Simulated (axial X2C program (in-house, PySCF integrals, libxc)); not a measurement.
# All-electron X2C curves of Cl₂

Aim: find the lowest determinant of Cl₂, scan the bond at several levels and fit the constants, once spin-free and once with spin–orbit coupling.

The runs use an in-house X2C program for linear molecules on PySCF integrals; all-electron X2C, Cl dyall-v2z.

All values are calculated.

### Step 1. The job

task.json

```json
{"zs": [17, 17], "q": 0, "bas": ["dyall-v2z", "dyall-v2z"], "levels": ["PBE0", "HF", "BLYP", "PBE50"], "cc": false, "r0": 1.98, "npts": 10, "nst": 2, "ntry": 6}
```

Keys: zs atomic numbers; q charge; bas basis sets; levels methods (HF also brings MP2); cc coupled cluster on or off; r0 starting distance in Å; npts points asked for on the curve; nst determinants followed; ntry starts of the search.

Run with:

```bash
> python so2c.py task.json out
```

Spin-free means the one-electron spin-free X2C Hamiltonian; two-component (2c) means X2C with spin–orbit coupling and atomic mean-field two-electron Coulomb and Gaunt terms. Basis: Cl dyall-v2z contracted to [6s6p1d]; Gaussian nuclei, density fitting. Masses: Cl 34.969 u.

Notation: σ, π±, δ± give the projection m of an orbital's angular momentum (0, ±1, ±2), α and β its spin, Λ and M_S the sums; ω is the projection of a spinor's total angular momentum and Ω the sum. Logs are in hartree.

Further steps of the session: PBE0, spin-free; HF, spin-free; BLYP, spin-free; PBE50, spin-free; PBE0, 2c; HF, 2c; BLYP, 2c; PBE50, 2c.

Q: Predict the outcome of this session. Wanted: for each run, Hamiltonian; Re; ωe; De.

The runs gave:

Lowest determinant that the search found at its distance, spin-free: M_S = 0, Λ = 0 (closed shell).

Lowest determinant that the search found at its distance, 2c: Ω = 0 (closed shell).

```csv
Hamiltonian,level,Re (Å),ωe (cm⁻¹),De (eV)
spin-free,PBE0,2.017,561,2.29
spin-free,HF,2.006,602,0.531
spin-free,MP2,2.026,559,1.93
spin-free,BLYP,2.083,486,2.33
spin-free,PBE50,1.993,598,2.02
2c,PBE0,2.017,561,2.28
2c,HF,2.007,602,0.412
2c,MP2,2.026,558,1.86
2c,BLYP,2.083,486,2.31
2c,PBE50,1.993,598,2.00
```

Measured (Huber and Herzberg, Constants of Diatomic Molecules, 1979): Re = 1.9879 Å, ωe = 559.72 cm⁻¹.

Differences from the measured constants (2c results):

| level | Re (mÅ) | ωe (%) |
| --- | --- | --- |
| PBE0 | +29 | +0.2 |
| HF | +19 | +7.5 |
| MP2 | +38 | -0.3 |
| BLYP | +95 | -13.2 |
| PBE50 | +5 | +6.8 |

In words: Judged by the measured constants: best bond length PBE50 (+5 mÅ), worst BLYP (+95 mÅ); best wavenumber PBE0 (+0.2 %), worst BLYP (-13.2 %). At MP2, going from spin-free to two-component changes Re by 0 mÅ, ωe by -0.1 %; the spin-free picture holds up (part of it comes from the scalar share of the two-electron terms). De moves by -0.07 eV; both De rest on single-determinant atoms, which can miss part of an open shell's spin–orbit lowering.

De refers to Cl + Cl, each in the lowest determinant found, which need not be this curve's own limit. Each curve is one determinant whose occupation by symmetry is held fixed; it was picked as the lowest of a PBE0 search that is not exhaustive. Closed shells are restricted here (equal orbitals for both partners), which fails at long range if the bond breaks into open shells. De is counted from the lowest determinant-based energies of the atoms at the same level, without counterpoise correction.

**Sources of the measured values.**

Huber and Herzberg, Constants of Diatomic Molecules, 1979 reports, for the gas: bond length Re 1.9879 Å; harmonic wavenumber ωe 559.72 cm⁻¹.

Timing: 11 timed runs behind this (inputs of 2 atoms) took 0.37 to 2.9 s of wall time each (median 1.2 s), on one thread of Arm Neoverse N1. The hosts were shared, so the times are rough.
